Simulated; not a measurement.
# NH₄+ (singlet): correlated methods under varied settings at distance N1–H4 = 1.236 Å

What do other methods and options give for NH₄+ (singlet) at this geometry, and how long do they take?

The runs use an electronic-structure code, Gaussian basis; the settings change from run to run.

18 further runs of the same task are left out: 15 that didn't finish, 3 set aside as unsound or not needed.

## 1. What is computed

The geometry derives from a PBE0/def2-TZVP stationary point (not a proven minimum). One bond is set to the value named and the two fragments are kept rigid.

5 atoms, charge 1, spin multiplicity 1.

Atoms are counted from 1 here; the program's logs count them from 0.

Bond lengths: N1–H2 1.024 Å, N1–H3 1.024 Å, N1–H4 1.236 Å, N1–H5 1.024 Å. Angles: H2–N1–H3 109.5°, H2–N1–H4 109.5°, H2–N1–H5 109.5°, H3–N1–H4 109.5°, H3–N1–H5 109.5°, H4–N1–H5 109.5°.

## 2. FCI/STO-3G

Input file in.yaml:

```yaml
crystal:
  periodic: [false, false, false]
  atoms:
    - {symbol: N, position_ang: [0.006831, -0.006838, 0.006892]}
    - {symbol: H, position_ang: [0.597174, 0.585464, 0.597106]}
    - {symbol: H, position_ang: [-0.586090, -0.595084, 0.598576]}
    - {symbol: H, position_ang: [-0.704395, 0.705130, -0.710713]}
    - {symbol: H, position_ang: [0.598391, -0.600491, -0.580740]}
basis:
  gaussian: {orbitals: STO-3G, point_charges: [{charge: 1.00, position_ang: [5.364, 0.218, -0.196]}]}
total_charge: 1
correlation: {method: fci, electrons: valence}
scf: {lower_state_search: off}
```

Launch:

```console
dft run in.yaml --threads 1 --pin off --events-out ev --progress --plain --max-ram 2393MiB
```

The log of the run:

```text
Functional definition: HF
  name "HF"
  cite "Fock, Z. Phys. 61, 126 (1930) doi:10.1007/BF01340294"
  parent pbe
  exchange = exact_x
  correlation = 0
these checks for a lower state are left out or cut short: stability, starts, cluster_reference, orbital_swaps, neighbouring_geometries, increment
125 factors; integrals over basis functions are off by at most 2.1e-8 eV
mean field evaluation 1: about -1516.2677 eV, gradient 1.4e1 eV
mean field evaluation 2: about -1516.2829 eV, gradient 1.4e1 eV
mean field evaluation 4: about -1516.8647 eV, gradient 1.3e-1 eV
mean field evaluation 8: about -1516.8642 eV, gradient 2.6e-4 eV
mean field -1516.86419831 eV, -55.7437311204 hartree, gradient 1.3e-6 eV, S^2 0.000000; 0 other end points of the search recorded, 0 dependent functions left out
1 core orbitals not correlated: weight in the atoms' cores, before any rotation towards them, 1.000 or more for the frozen orbitals, at most 0.000 for the correlated occupied ones
reference -1516.86419831 eV, -55.7437311204 hartree; 4, 4 occupied and 4, 4 virtual orbitals, 125 factors
state -1519.30603972 eV, -55.8334671371 hartree
Total energy: -1519.30603972 eV, -55.8334671371 hartree
Checks for a lower state left out: stability, starts, cluster_reference, orbital_swaps, neighbouring_geometries, increment
```

It took 0.15 s on 1 thread of Arm Neoverse V2, shared host.

From the report: 4,900 determinants.

## 3. CCSD(T) on UHF/6-31G

in.yaml, as its differences from that of step 2:

```diff
@@ -9,5 +9,5 @@
 basis:
-  gaussian: {orbitals: STO-3G, point_charges: [{charge: 1.00, position_ang: [5.364, 0.218, -0.196]}]}
+  gaussian: {orbitals: 6-31G, point_charges: [{charge: -0.50, position_ang: [4.728, -0.151, -0.404]}]}
 total_charge: 1
-correlation: {method: fci, electrons: valence}
-scf: {lower_state_search: off}
+magnetization: {spin_polarized: true, initial_magnetization: 0}
+correlation: {method: ccsd_t, electrons: outside_noble_gas}
```

Launched as before.

The log of the run (excerpt; [...] marks lines left out):

```text
Functional definition: HF
  name "HF"
  cite "Fock, Z. Phys. 61, 126 (1930) doi:10.1007/BF01340294"
  parent pbe
[...]
260 factors; integrals over basis functions are off by at most 2.1e-4 eV
[...]
mean field -1538.62640787 eV, -56.5434775708 hartree, gradient 1.2e-6 eV, S^2 0.000000; 1 other end points of the search recorded, 0 dependent functions left out
1 core orbitals not correlated: weight in the atoms' cores, before any rotation towards them, 1.000 or more for the frozen orbitals, at most 0.000 for the correlated occupied ones
reference -1538.62640787 eV, -56.5434775708 hartree; 4, 4 occupied and 12, 12 virtual orbitals, 260 factors
second order -3.36510939 eV of doubles, -0.00000000 eV of singles
cycle   1  -3.61392842 eV  change   -2.5e-1 eV  update   4.2e-2
[...]
cycle   7  -3.79814436 eV  change   -8.6e-6 eV  update   6.1e-6
perturbative correction -0.04351466 eV, -0.0015991343 hartree
Total energy: -1542.46806689 eV, -56.6846559357 hartree
```

Wall time 0.12 s (1 thread of Arm Neoverse V2, shared host).

From the report: ⟨S²⟩ of the determinant 0.000 (pure singlet: 0.00); correlation -3.8417 eV; T1 0.008; largest double amplitude 0.06.

## 4. CASSCF(2,3)/6-31G

in.yaml, as its differences from that of step 3:

```diff
@@ -9,5 +9,4 @@
 basis:
-  gaussian: {orbitals: 6-31G, point_charges: [{charge: -0.50, position_ang: [4.728, -0.151, -0.404]}]}
+  gaussian: {orbitals: 6-31G}
 total_charge: 1
-magnetization: {spin_polarized: true, initial_magnetization: 0}
-correlation: {method: ccsd_t, electrons: outside_noble_gas}
+correlation: {active_space: {window: {electrons: 2, orbitals: 3}, states: [{multiplicity: 1, weights: [1, 0.5]}], root: 0}}
```

Same command.

The log of the run:

```text
Functional definition: HF
  name "HF"
  cite "Fock, Z. Phys. 61, 126 (1930) doi:10.1007/BF01340294"
  parent pbe
  exchange = exact_x
  correlation = 0
399 factors; integrals over basis functions are off by at most 1.0e-7 eV
mean field evaluation 1: about -1533.4382 eV, gradient 4.3e1 eV
mean field evaluation 2: about -1533.4350 eV, gradient 4.3e1 eV
mean field evaluation 4: about -1537.1172 eV, gradient 1.2e0 eV
mean field evaluation 8: about -1537.1219 eV, gradient 2.3e-4 eV
mean field -1537.12194202 eV, -56.4881894707 hartree, gradient 2.3e-6 eV, S^2 0.000000; 0 other end points of the search recorded, 0 dependent functions left out
reference -1537.12194202 eV, -56.4881894707 hartree; 5, 5 occupied and 12, 12 virtual orbitals, 399 factors
state -1537.64239792 eV, -56.5073158722 hartree
state -1522.89592496 eV, -55.9653929865 hartree
Total energy: -1537.64239792 eV, -56.5073158722 hartree
```

It took 0.15 s on 1 thread of Arm Neoverse V2, shared host.

From the report: 9 determinants; active occupations (of the averaged states) 1.64, 0.34, 0.02.

## 5. CCSD on RHF/def2-SVPD

in.yaml, as its differences from that of step 4:

```diff
@@ -9,4 +9,6 @@
 basis:
-  gaussian: {orbitals: 6-31G}
+  gaussian: {orbitals: def2-SVPD, fitting: {mean_field: def2-universal-jkfit}}
 total_charge: 1
-correlation: {active_space: {window: {electrons: 2, orbitals: 3}, states: [{multiplicity: 1, weights: [1, 0.5]}], root: 0}}
+magnetization: {spin_polarized: false}
+correlation: {method: ccsd, electrons: valence}
+accuracy: high
```

Same command.

The log of the run (excerpt; [...] marks lines left out):

```text
Functional definition: HF
  name "HF"
  cite "Fock, Z. Phys. 61, 126 (1930) doi:10.1007/BF01340294"
  parent pbe
[...]
149 factors; integrals over basis functions are off by at most 3.4e-1 eV
[...]
mean field -1536.71626203 eV, -56.4732810060 hartree, gradient 6.2e-9 eV, S^2 0.000000; 0 other end points of the search recorded, 0 dependent functions left out
1 core orbitals not correlated: weight in the atoms' cores, before any rotation towards them, 1.000 or more for the frozen orbitals, at most 0.000 for the correlated occupied ones
reference -1536.71626203 eV, -56.4732810060 hartree; 4, 4 occupied and 47, 47 virtual orbitals, 149 factors
second order -5.38147921 eV of doubles, -0.00000000 eV of singles
cycle   1  -5.70929892 eV  change   -3.3e-1 eV  update   4.0e-2
[...]
cycle  17  -5.87670854 eV  change  -7.3e-11 eV  update  7.6e-10
Total energy: -1542.59297057 eV, -56.6892460613 hartree
```

It took 0.27 s on 1 thread of Arm Neoverse V2, shared host.

From the report: correlation -5.8767 eV; T1 0.006; largest double amplitude 0.04.

## 6. CISD/def2-SVP

in.yaml, as its differences from that of step 5:

```diff
@@ -9,6 +9,5 @@
 basis:
-  gaussian: {orbitals: def2-SVPD, fitting: {mean_field: def2-universal-jkfit}}
+  gaussian: {orbitals: def2-SVP}
 total_charge: 1
-magnetization: {spin_polarized: false}
-correlation: {method: ccsd, electrons: valence}
-accuracy: high
+correlation: {active_space: {ras: {orbitals: [5, 0, 29], electrons: 10, max_holes: 2, max_particles: 2}, fixed_orbitals: true}}
+output: {forces: true}
```

Same command.

The log of the run (excerpt; [...] marks lines left out):

```text
Functional definition: HF
  name "HF"
  cite "Fock, Z. Phys. 61, 126 (1930) doi:10.1007/BF01340294"
  parent pbe
[...]
352 factors; integrals over basis functions are off by at most 1.3e-3 eV
[...]
mean field -1536.66793927 eV, -56.4715051771 hartree, gradient 1.9e-6 eV, S^2 0.000000; 0 other end points of the search recorded, 0 dependent functions left out
reference -1536.66793927 eV, -56.4715051771 hartree; 5, 5 occupied and 29, 29 virtual orbitals, 352 factors
state -1542.19364933 eV, -56.6745712763 hartree
[...]
Total energy: -1542.19364933 eV, -56.6745712763 hartree
Atom 0 at     0.006831    -0.006838     0.006892 Å, force    -2.709488     2.712312    -2.733787 eV/Å
Atom 1 at     0.597174     0.585464     0.597106 Å, force     0.005048     0.158309     0.004340 eV/Å
Atom 2 at    -0.586090    -0.595084     0.598576 Å, force    -0.158317    -0.004679     0.004548 eV/Å
Atom 3 at    -0.704395     0.705130    -0.710713 Å, force     2.857541    -2.860521     2.883169 eV/Å
Atom 4 at     0.598391    -0.600491    -0.580740 Å, force     0.005216    -0.005421    -0.158270 eV/Å
Dipole moment:    -0.041719     0.041763    -0.042093 e Å
```

Wall time 0.63 s (1 thread of Arm Neoverse V2, shared host).

From the report: 15,162 determinants.

## 7. CCSDT(Q) on UHF/6-31G

in.yaml, as its differences from that of step 6:

```diff
@@ -9,5 +9,7 @@
 basis:
-  gaussian: {orbitals: def2-SVP}
+  gaussian: {orbitals: 6-31G}
 total_charge: 1
-correlation: {active_space: {ras: {orbitals: [5, 0, 29], electrons: 10, max_holes: 2, max_particles: 2}, fixed_orbitals: true}}
+magnetization: {spin_polarized: true, initial_magnetization: 0}
+correlation: {method: ccsdt_q, electrons: outside_noble_gas}
+scf: {lower_state_search: light}
 output: {forces: true}
```

Same command.

The log of the run (excerpt; [...] marks lines left out):

```text
Functional definition: HF
  name "HF"
  cite "Fock, Z. Phys. 61, 126 (1930) doi:10.1007/BF01340294"
  parent pbe
[...]
399 factors; integrals over basis functions are off by at most 1.0e-7 eV
[...]
mean field -1537.12194202 eV, -56.4881894707 hartree, gradient 1.2e-6 eV, S^2 0.000000; 1 other end points of the search recorded, 0 dependent functions left out
1 core orbitals not correlated: weight in the atoms' cores, before any rotation towards them, 1.000 or more for the frozen orbitals, at most 0.000 for the correlated occupied ones
reference -1537.12194202 eV, -56.4881894707 hartree; 4, 4 occupied and 12, 12 virtual orbitals, 399 factors
second order -3.36312683 eV of doubles, -0.00000000 eV of singles
cycle   1  -3.61126287 eV  change   -2.5e-1 eV  update   4.5e-2
[...]
cycle  10  -3.84166604 eV  change    1.6e-7 eV  update   2.4e-7
perturbative correction -0.00892552 eV, -0.0003280068 hartree
[...]
Total energy: -1540.97253358 eV, -56.6296961005 hartree
Atom 0 at     0.006831    -0.006838     0.006892 Å, force    -2.383394     2.385877    -2.404767 eV/Å
Atom 1 at     0.597174     0.585464     0.597106 Å, force     0.098538     0.385938     0.097195 eV/Å
Atom 2 at    -0.586090    -0.595084     0.598576 Å, force    -0.386045    -0.097530     0.097802 eV/Å
Atom 3 at    -0.704395     0.705130    -0.710713 Å, force     2.571865    -2.574546     2.594930 eV/Å
Atom 4 at     0.598391    -0.600491    -0.580740 Å, force     0.099036    -0.099739    -0.385161 eV/Å
Dipole moment:    -0.032619     0.032653    -0.032912 e Å
```

Wall time 6 s (1 thread of Arm Neoverse V2, shared host).

From the report: ⟨S²⟩ of the determinant 0.000 (pure singlet: 0.00); correlation -3.8506 eV; T1 0.008; largest double amplitude 0.05.

## 8. All runs side by side

Where basis and cores are those of an earlier FCI/6-31G run (-1540.9725 eV), and the state is the same kind, the miss against it is given.

| level | correlated | functions | energy (eV) | from FCI (meV) | time |
| --- | --- | --- | --- | --- | --- |
| FCI/STO-3G (beside a point charge) | valence | 9 | -1519.3060 |  | 0.15 s |
| CCSD(T) on UHF/6-31G (beside a point charge) | outside noble gas | 17 | -1542.4681 |  | 0.12 s |
| CASSCF(2,3)/6-31G (lowest root of an average) |  | 17 | -1537.6424 |  | 0.15 s |
| CCSD on RHF/def2-SVPD | valence | 52 | -1542.5930 |  | 0.27 s |
| CISD/def2-SVP | all | 34 | -1542.1936 |  | 0.63 s |
| CCSDT(Q) on UHF/6-31G | outside noble gas | 17 | -1540.9725 | 0.0 | 6 s |

## 9. Outcome

| quantity | value |
| --- | --- |
| runs | 6 |
| quickest | CCSD(T) on UHF/6-31G (beside a point charge), 0.12 s |
| slowest | CCSDT(Q) on UHF/6-31G, 6 s |

In words: Total energies in different bases, with other cores or another treatment of relativity can't be set against each other. CCSDT(Q) on UHF/6-31G took 50 times as long as CCSD(T) on UHF/6-31G (beside a point charge); the jobs differ in more than the method.
